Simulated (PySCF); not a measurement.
# S2O (Disulfur monoxide): HF/aug-cc-pVTZ

Aim: the vertical ionisation energy of S2O (Disulfur monoxide) at HF/aug-cc-pVTZ, from 2 runs. The job is set up through a Python script.

The results are computed with PySCF 2.14.0.

**The experiment to reproduce.**

NIST CCCBDB quotes, for the gas: dipole moment 1.47 D.

How close the calculation comes is told below.

## (1) The molecule

The species is S2O (3 atoms), meant as a singlet with charge 0. As SMILES, `O=S=S`. Geometry: relaxed at PBE0-D4/def2-TZVP.

Bond lengths: O1–S2 1.453 Å, S2–S3 1.880 Å. Angles: O1–S2–S3 117.8°.

## (2) The energy at HF/aug-cc-pVTZ

File start.xyz:

```xyz
3

O      0.451630     1.204020     0.493170
S      0.529120    -0.205510     0.148940
S     -0.980740    -0.998510    -0.642110
```

File run.py:

```python
from pyscf import gto

mol = gto.M(
    atom='start.xyz',
    verbose=4,
    spin=0,
    max_memory=1860,
    basis='aug-cc-pvtz',
)

calc0 = mol.RHF()
calc0.conv_tol = 1e-10
calc0.kernel()
if not calc0.converged:
    calc0 = calc0.newton().run(calc0.mo_coeff, calc0.mo_occ)

energy = calc0.e_tot
print('E(%s) = %.9f' % ('HF', energy))
```

On the command line:

```
$ OMP_NUM_THREADS=1 python run.py
```

Output:

```text
PySCF version 2.14.0

[INPUT] num. atoms = 3
[INPUT] num. electrons = 40
[INPUT] charge = 0
[INPUT] spin (= nelec alpha-beta = 2S) = 0
[INPUT] symmetry False subgroup None
[INPUT] Mole.unit = angstrom
[INPUT] Symbol           X                Y                Z      unit          X                Y                Z       unit  Magmom
[INPUT]  1 O      0.451630000000   1.204020000000   0.493170000000 AA    0.853457009637   2.275268048499   0.931956232852 Bohr   0.0
[INPUT]  2 S      0.529120000000  -0.205510000000   0.148940000000 AA    0.999891887030  -0.388357615859   0.281455808993 Bohr   0.0
[INPUT]  3 S     -0.980740000000  -0.998510000000  -0.642110000000 AA   -1.853329999406  -1.886910432639  -1.213412041844 Bohr   0.0

nuclear repulsion = 142.34172430843
number of shells = 39
number of NR pGTOs = 208
number of NR cGTOs = 146
basis = aug-cc-pvtz
ecp = {}

******** <class 'pyscf.scf.hf.RHF'> ********
method = RHF
initial guess = minao
damping factor = 0
level_shift factor = 0
DIIS = <class 'pyscf.scf.diis.CDIIS'>
diis_start_cycle = 1
diis_space = 8
diis_damp = 0
SCF conv_tol = 1e-10
SCF conv_tol_grad = None
SCF max_cycles = 50
direct_scf = True
direct_scf_tol = 1e-13
Set gradient conv threshold to 1e-05
Initial guess from minao.
init E= -870.536139208239
  HOMO = -0.286035316448492  LUMO = -0.136172783137692  gap/eV = 4.07797
cycle= 1 E= -869.836274633086  delta_E=  0.7  |g|= 0.646  |ddm|= 1.61
  HOMO = -0.425260654725008  LUMO = -0.0714374672155564  gap/eV = 9.62802
cycle= 2 E= -869.870996695011  delta_E= -0.0347  |g|= 0.577  |ddm|= 0.676
  HOMO = -0.408344930201352  LUMO = -0.0422095450011923  gap/eV = 9.96305
cycle= 3 E= -869.934084249941  delta_E= -0.0631  |g|= 0.0706  |ddm|= 0.284
  HOMO = -0.407355129105838  LUMO = -0.0276830286588723  gap/eV = 10.33140
cycle= 4 E= -869.935495554214  delta_E= -0.00141  |g|= 0.0333  |ddm|= 0.0715
  HOMO = -0.405267702434502  LUMO = -0.0279190043609319  gap/eV = 10.26818
cycle= 5 E= -869.935910769583  delta_E= -0.000415  |g|= 0.00854  |ddm|= 0.0384
  HOMO = -0.407572078617864  LUMO = -0.0282510032545673  gap/eV = 10.32185
cycle= 6 E= -869.935957553762  delta_E= -4.68e-05  |g|= 0.00338  |ddm|= 0.0107
  HOMO = -0.407304985839032  LUMO = -0.0280766526615945  gap/eV = 10.31933
cycle= 7 E= -869.935969425172  delta_E= -1.19e-05  |g|= 0.00141  |ddm|= 0.00691
  HOMO = -0.407322681722313  LUMO = -0.0280327706284069  gap/eV = 10.32100
cycle= 8 E= -869.93597182851  delta_E= -2.4e-06  |g|= 0.000616  |ddm|= 0.00343
  HOMO = -0.40722992355755  LUMO = -0.0279910181479455  gap/eV = 10.31962
cycle= 9 E= -869.93597235193  delta_E= -5.23e-07  |g|= 0.000278  |ddm|= 0.00163
  HOMO = -0.407187800086486  LUMO = -0.0279898578644637  gap/eV = 10.31850
cycle= 10 E= -869.935972497514  delta_E= -1.46e-07  |g|= 0.000108  |ddm|= 0.00091
  HOMO = -0.407165555053194  LUMO = -0.0279885057612361  gap/eV = 10.31793
cycle= 11 E= -869.935972521411  delta_E= -2.39e-08  |g|= 1.92e-05  |ddm|= 0.000475
  HOMO = -0.407165305078443  LUMO = -0.0279882973027323  gap/eV = 10.31793
cycle= 12 E= -869.935972521756  delta_E= -3.45e-10  |g|= 6.73e-06  |ddm|= 4.62e-05
  HOMO = -0.407165020679763  LUMO = -0.0279878085357836  gap/eV = 10.31794
cycle= 13 E= -869.935972521786  delta_E= -3.07e-11  |g|= 2.56e-06  |ddm|= 1.22e-05
  HOMO = -0.407165329245331  LUMO = -0.0279879378793453  gap/eV = 10.31794
Extra cycle  E= -869.935972521791  delta_E= -4.55e-12  |g|= 1.89e-06  |ddm|= 2.8e-06
converged SCF energy = -869.935972521791
E(HF) = -869.935972522
```

It took 7.8 s on 1 thread of Arm Neoverse V1, shared host; peak memory 0.55 GiB.

## (3) The doublet cation

File input.py:

```python
from pyscf import gto

system = gto.M(
    atom='''
O    0.451630   1.204020   0.493170
S    0.529120  -0.205510   0.148940
S   -0.980740  -0.998510  -0.642110
''',
    charge=1,
    spin=1,
    max_memory=1860,
    basis='aug-cc-pvtz',
    verbose=3,
)

mf = system.UHF()
mf.conv_tol = 1e-10
mf.kernel()
if not mf.converged:
    mf = mf.newton().run(mf.mo_coeff, mf.mo_occ)

energy = mf.e_tot
print('E(%s) = %.9f' % ('HF', energy))
```

On the command line:

```
$ OMP_NUM_THREADS=1 python input.py
```

Output:

```text
converged SCF energy = -869.585412177221  <S^2> = 0.77988391  2S+1 = 2.0296639
E(HF) = -869.585412177
```

It took 21 s on 1 thread of Arm Neoverse V1, shared host; peak memory 0.56 GiB.

## (4) Results

Level: HF/aug-cc-pVTZ.

```
                                          quantity          value
                         singlet S2O: total energy  -869.93597 Eh
                        singlet S2O: dipole moment         1.81 D
                          singlet S2O: HOMO energy      -11.08 eV
                          singlet S2O: LUMO energy       -0.76 eV
                        singlet S2O: HOMO–LUMO gap       10.32 eV
                      doublet cation: total energy  -869.58541 Eh
doublet cation: HOMO energy (highest over α and β)      -18.67 eV
 doublet cation: LUMO energy (lowest over α and β)       -8.17 eV
                              doublet cation: ⟨S²⟩          0.780
vertical ionisation energy (to the doublet cation)       9.539 eV
```

**Reading.** Removing an electron at fixed nuclei costs 9.54 eV (220 kcal/mol). The negative HOMO energy of the first species, 11.08 eV, lies 1.54 eV above that difference. Mulliken charges (singlet S2O) run from -0.67 on O1 to +0.80 on S2; in a basis this large or diffuse they mean little. At HF/aug-cc-pVTZ: The measured dipole moment is 1.47 D (NIST CCCBDB); the computed value is 0.34 D (23 %) too high.
